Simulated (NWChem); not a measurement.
**C3H8O (SMILES CCCO) at 6 levels**

Wanted: a comparison of 6 runs (HF/STO-3G, HF/3-21G, HF/cc-pVDZ, PBE/6-31G, B3LYP/6-31G*, PBE0/aug-cc-pVDZ) of C3H8O. 

The calculation is run with NWChem 7.3.0.

**Experimental background.**

The rotational constants of the Aa conformer, in which both the CCCO chain and the hydroxyl group are anti, are $A = 26401.4765 \pm 0.0025$ MHz, $B = 3802.15318 \pm 0.00036$ MHz and $C = 3549.45833 \pm 0.00049$ MHz in the ground state, from a fit of rotational spectra with Watson's A-reduced Hamiltonian in representation I$^r$ [1]. They include zero-point vibrational averaging, which typically puts such constants below those of the equilibrium structure by roughly 1 %, far more than the fitted uncertainties.

The dipole moment of the same conformer was measured through the Stark effect in a supersonic expansion, with a cavity Fourier transform microwave spectrometer; the components are $|\mu_a| = 0.3589 \pm 0.0007$ D and $|\mu_b| = 1.2820 \pm 0.0013$ D, with $\mu_c$ zero, and the total is $1.3312 \pm 0.0013$ D [1]. For the Ga conformer, with a gauche chain, a total of $1.4145 \pm 0.0017$ D is quoted from earlier Stark work [1]. The difference of 0.083 D is one between conformers, so each total needs a calculation at its own geometry.

Sources

[1] "Electric Dipole Moments from Stark Effect in Supersonic Expansion: n-Propanol, n-Butanol, and n-Butyl Cyanide" (2023, doi:10.3390/molecules28041692)

The runs below aren't set against these values.

## (1) The molecule

C3H8O: 12 atoms, total charge 0, spin state singlet. SMILES: `CCCO`. The coordinates come from a PBE0-D4/def2-TZVP relaxation. This is one conformer, not always the lowest.

Bond lengths: C1–C2 1.519 Å, C2–C3 1.516 Å, C3–O4 1.412 Å, C1–H5 1.094 Å, C1–H6 1.092 Å, C1–H7 1.093 Å, C2–H8 1.097 Å, C2–H9 1.094 Å, C3–H10 1.101 Å, C3–H11 1.094 Å, O4–H12 0.961 Å. Some angles: C1–C2–C3 112.3°, C2–C3–O4 113.3°, C1–C2–H8 109.7°, C1–C2–H9 110.5°, C3–C2–H8 109.0°, C3–C2–H9 108.6°, C2–C1–H5 111.3°, C2–C1–H6 111.4°, C2–C1–H7 111.1°, C2–C3–H10 109.8°.

## (2) Energy and forces at HF/STO-3G (run 1)

Input file c3h8o.nw:

```
start c3h8o
title "C3H8O"
memory 2200 mb

geometry units au noautosym nocenter noautoz
C   -1.83133359   2.15277600  -0.47337639
C   -0.30594666   0.21505083   0.99550772
C    1.51574932  -1.23021171  -0.67746682
O    3.02866406  -2.96951563   0.66499462
H   -2.94060282   1.25874657  -1.97022846
H   -3.14223660   3.16736996   0.75437867
H   -0.59809832   3.55174025  -1.36324843
H   -1.58680303  -1.12986725   1.91826099
H    0.77138620   1.13251287   2.50388712
H    0.46770722  -2.17809833  -2.20342066
H    2.83591200   0.08050233  -1.57792131
H    1.93130010  -4.15512980   1.49288364
end

basis spherical bse
* library STO-3G
end

scf
thresh 1e-08
maxiter 80
end

task scf gradient
```

Command:

```console
$ nwchem c3h8o.nw > c3h8o.out
```

The program printed:

```text
[...]
  functions       =    28
[...]
  wavefunction    = RHF
[...]
         Total SCF energy =   -190.709677615161
      One-electron energy =   -519.307159986551
      Two-electron energy =    197.810441740722
 Nuclear repulsion energy =    130.787040630668
        Time for solution =      1.2s
[...]
                         RHF ENERGY GRADIENTS
    atom               coordinates                        gradient
                 x          y          z           x          y          z
   1 C      -1.831334   2.152776  -0.473376    0.012806  -0.018184   0.013434
   2 C      -0.305947   0.215051   0.995508    0.010061   0.000672  -0.030212
   3 C       1.515749  -1.230212  -0.677467   -0.002943   0.009489   0.023389
   4 O       3.028664  -2.969516   0.664995   -0.046879  -0.011400   0.006086
   5 H      -2.940603   1.258747  -1.970228   -0.003930  -0.001305  -0.005034
   6 H      -3.142237   3.167370   0.754379   -0.003634   0.003292   0.001688
   7 H      -0.598098   3.551740  -1.363248    0.002862   0.004792  -0.003145
   8 H      -1.586803  -1.129867   1.918261   -0.003538  -0.004955   0.003520
   9 H       0.771386   1.132513   2.503887    0.003669   0.000632   0.004361
  10 H       0.467707  -2.178098  -2.203421    0.000209  -0.002069  -0.001134
  11 H       2.835912   0.080502  -1.577921    0.000719  -0.000933   0.000245
[...]
```

Run time: 1.9 s. Hardware: 1 thread of Intel Xeon Platinum 8488C (Sapphire Rapids), shared host; peak memory 0.099 GiB.

## (3) Energy and gradient at HF/3-21G (run 2)

Input file run.py:

```python
from ase import Atoms
from ase.calculators.nwchem import NWChem

molecule = Atoms(['C', 'C', 'C', 'O', 'H', 'H', 'H', 'H', 'H', 'H', 'H', 'H'], positions=[
    [-0.969100, 1.139200, -0.250500],
    [-0.161900, 0.113800, 0.526800],
    [0.802100, -0.651000, -0.358500],
    [1.602700, -1.571400, 0.351900],
    [-1.556100, 0.666100, -1.042600],
    [-1.662800, 1.676100, 0.399200],
    [-0.316500, 1.879500, -0.721400],
    [-0.839700, -0.597900, 1.015100],
    [0.408200, 0.599300, 1.325000],
    [0.247500, -1.152600, -1.166000],
    [1.500700, 0.042600, -0.835000],
    [1.022000, -2.198800, 0.790000],
])

calc = NWChem(
    label='c3h8o',
    theory='scf',
    memory='2200 mb',
    basis='3-21G',
    basispar='spherical bse',
    scf={'nopen': '0', 'rhf': None, 'thresh': '1e-08', 'maxiter': '80'},
)
molecule.calc = calc

forces = molecule.get_forces()
print("Total energy (eV):", round(molecule.get_potential_energy(), 6))
print("forces (eV/A):")
for s, f in zip(molecule.symbols, forces):
    print(f"{s:2s} {f[0]:10.5f} {f[1]:10.5f} {f[2]:10.5f}")
print("dipole (e A):", molecule.get_dipole_moment().round(4))
```

Command:

```console
$ export ASE_NWCHEM_COMMAND="nwchem PREFIX.nwi > PREFIX.nwo"
$ python run.py
```

The program printed:

```text
Total energy (eV): -5225.707274
forces (eV/A):
C    -0.43040    0.57089   -0.47843
C    -0.03224   -0.20944    1.01487
C    -0.04330    0.71569   -1.59851
O     0.43092   -0.45781    0.51761
H     0.15529    0.08917    0.21690
H     0.19036   -0.15576   -0.14686
H    -0.14424   -0.20548    0.14424
H     0.16445    0.21381   -0.15195
H    -0.15560   -0.14902   -0.28061
H     0.14794    0.22327    0.30570
H    -0.31779   -0.24066    0.19540
H     0.03461   -0.39461    0.26158
dipole (e A): [-0.4315  0.0339  0.0014]
```

The calculator wrote c3h8o.nwi:

```
title "c3h8o"

permanent_dir c3h8o

scratch_dir c3h8o

start c3h8o

geometry units angstrom nocenter noautosym noautoz
  C  -9.6909999999999996e-01 1.1392000000000000e+00 -2.5050000000000000e-01
  C  -1.6189999999999999e-01 1.1380000000000000e-01 5.2680000000000005e-01
  C  8.0210000000000004e-01 -6.5100000000000002e-01 -3.5849999999999999e-01
  O  1.6027000000000000e+00 -1.5713999999999999e+00 3.5189999999999999e-01
  H  -1.5561000000000000e+00 6.6610000000000003e-01 -1.0426000000000000e+00
  H  -1.6628000000000001e+00 1.6760999999999999e+00 3.9920000000000000e-01
  H  -3.1650000000000000e-01 1.8794999999999999e+00 -7.2140000000000004e-01
  H  -8.3970000000000000e-01 -5.9789999999999999e-01 1.0150999999999999e+00
  H  4.0820000000000001e-01 5.9930000000000005e-01 1.3250000000000000e+00
  H  2.4750000000000000e-01 -1.1526000000000001e+00 -1.1659999999999999e+00
  H  1.5006999999999999e+00 4.2599999999999999e-02 -8.3499999999999996e-01
  H  1.0220000000000000e+00 -2.1987999999999999e+00 7.9000000000000004e-01
end

memory 2200 mb

basis spherical bse noprint
   * library 3-21G
end

scf
  nopen 0
  rhf
  thresh 1e-08
  maxiter 80
end

task scf gradient
```

c3h8o.nwo, shortened:

```text
[...]
      One-electron energy =   -519.573836396202
[... 1 line left out ...]
 Nuclear repulsion energy =    130.787050032372
[... 35 lines left out ...]
                       ROHF Final Molecular Orbital Analysis
[... 218 lines left out ...]
     1   1 0 0     -0.815455      0.000000     18.238690
[...]
  wavefunction    =   RHF
                         RHF ENERGY GRADIENTS
    atom               coordinates                        gradient
                 x          y          z           x          y          z
   1 C      -1.831333   2.152776  -0.473376    0.008370  -0.011102   0.009304
   2 C      -0.305947   0.215051   0.995508    0.000627   0.004073  -0.019736
   3 C       1.515749  -1.230212  -0.677467    0.000842  -0.013918   0.031086
[... 8 lines of this table left out ...]
  12 H       1.931300  -4.155130   1.492884   -0.000673   0.007674  -0.005087
[...]
```

Run time: 3.3 s. Hardware: 1 thread of Intel Xeon Platinum 8488C (Sapphire Rapids), shared host; peak memory 0.099 GiB.

Runs 3 to 5 aren't shown in full; the table further down has their settings and results.

## (4) Energy and forces at PBE0/aug-cc-pVDZ (run 6)

Input file c3h8o.nw:

```
start c3h8o
title "C3H8O"
memory stack 880 mb heap 220 mb global 1100 mb
charge 0

geometry units angstroms noautosym nocenter noautoz
C     -0.969100     1.139200    -0.250500
C     -0.161900     0.113800     0.526800
C      0.802100    -0.651000    -0.358500
O      1.602700    -1.571400     0.351900
H     -1.556100     0.666100    -1.042600
H     -1.662800     1.676100     0.399200
H     -0.316500     1.879500    -0.721400
H     -0.839700    -0.597900     1.015100
H      0.408200     0.599300     1.325000
H      0.247500    -1.152600    -1.166000
H      1.500700     0.042600    -0.835000
H      1.022000    -2.198800     0.790000
end

basis spherical bse
* library aug-cc-pVDZ
end

dft
xc pbe0
mult 1
grid fine
convergence energy 1e-08
iterations 100
mulliken
end

task dft gradient
```

Command:

```console
$ nwchem c3h8o.nw > c3h8o.out
```

The program printed, shortened:

```text
[...]
          Wavefunction type:  closed shell.
          No. of atoms     :    12
          No. of electrons :    34
[...]
          Charge           :     0
          Spin multiplicity:     1
[...]
          AO basis - number of functions:   164
[...]
              XC Information
              --------------
                         PBE0 Method XC Functional
                     Hartree-Fock (Exact) Exchange  0.250
          PerdewBurkeErnzerhof Exchange Functional  0.750
            Perdew 1991 LDA Correlation Functional  1.000 local
           PerdewBurkeErnz. Correlation Functional  1.000 non-local
[...]
 d= 0,ls=0.0,diis     1   -194.0955051304 -3.25D+02  1.03D-02  5.12D-01     9.8
[...]
 d= 0,ls=0.0,diis     8   -194.1498318532 -5.35D-09  1.36D-06  6.91D-08    60.5
         Total DFT energy =     -194.149831853223
      One electron energy =     -521.347542722615
           Coulomb energy =      224.065919358348
    Exchange-Corr. energy =      -27.655258521329
 Nuclear repulsion energy =      130.787050032372
[...]
      Total Density - Mulliken Population Analysis
     ---------------------------------------------
[...]
  wavefunction    = closed shell
                         DFT ENERGY GRADIENTS
    atom               coordinates                        gradient
                 x          y          z           x          y          z
   1 C      -1.831333   2.152776  -0.473376   -0.001045   0.001240  -0.000888
   2 C      -0.305947   0.215051   0.995508   -0.000007  -0.000394   0.001520
   3 C       1.515749  -1.230212  -0.677467    0.001699  -0.001075  -0.000769
   4 O       3.028664  -2.969515   0.664995   -0.002779   0.001844  -0.001074
   5 H      -2.940603   1.258746  -1.970228    0.002303   0.001796   0.002957
   6 H      -3.142236   3.167370   0.754379    0.002556  -0.001947  -0.002525
   7 H      -0.598098   3.551740  -1.363248   -0.002406  -0.002833   0.001703
   8 H      -1.586803  -1.129867   1.918261    0.002380   0.002329  -0.001595
   9 H       0.771386   1.132513   2.503887   -0.001925  -0.001790  -0.002680
  10 H       0.467707  -2.178098  -2.203421    0.001533   0.001932   0.002524
  11 H       2.835912   0.080502  -1.577921   -0.002781  -0.002237   0.001570
[...]
```

Wall time 81 s (1 thread of Intel Xeon Platinum 8488C (Sapphire Rapids), shared host); peak memory 0.13 GiB.

## (5) Overview of the runs

```csv
run,level,iteration cap,module,energy (Eh),dipole moment (D),HOMO energy (eV),LUMO energy (eV),wall time
1,HF/STO-3G,80,scf,-190.709678,1.52,-9.41,15.58,1.9 s
2,HF/3-21G,80,scf,-192.041202,2.08,-11.47,7.09,3.3 s
3,HF/cc-pVDZ,80,scf,-193.129841,1.77,-11.70,4.91,26 s
4,PBE/6-31G,100,dft,-194.036828,1.95,-5.60,1.36,27 s
5,B3LYP/6-31G* (spherical functions),100,dft,-194.344215,1.68,-7.08,2.19,34 s
6,PBE0/aug-cc-pVDZ,100,dft,-194.149832,1.73,-7.80,-0.08,81 s
```

## (6) What came out

| quantity | value |
| --- | --- |
| run 6: total energy | -194.14983 Eh |
| run 6: dipole moment | 1.73 D |
| run 6: HOMO energy | -7.80 eV |
| run 6: LUMO energy | -0.08 eV |
| run 6: HOMO–LUMO gap | 7.72 eV |
| run 6: largest force on an atom | 0.214 eV/Å |

The dipole moment (its size) runs from 1.52 D (HF/STO-3G) to 2.08 D (HF/3-21G). The HOMO–LUMO gap runs from 6.96 eV (PBE/6-31G) to 24.99 eV (HF/STO-3G). The two ends differ in method and basis. Totals of different functionals can't be ranked against each other. In run 1 the basis is minimal, so the values are rough. All runs together took 2.9 min, the longest 81 s.
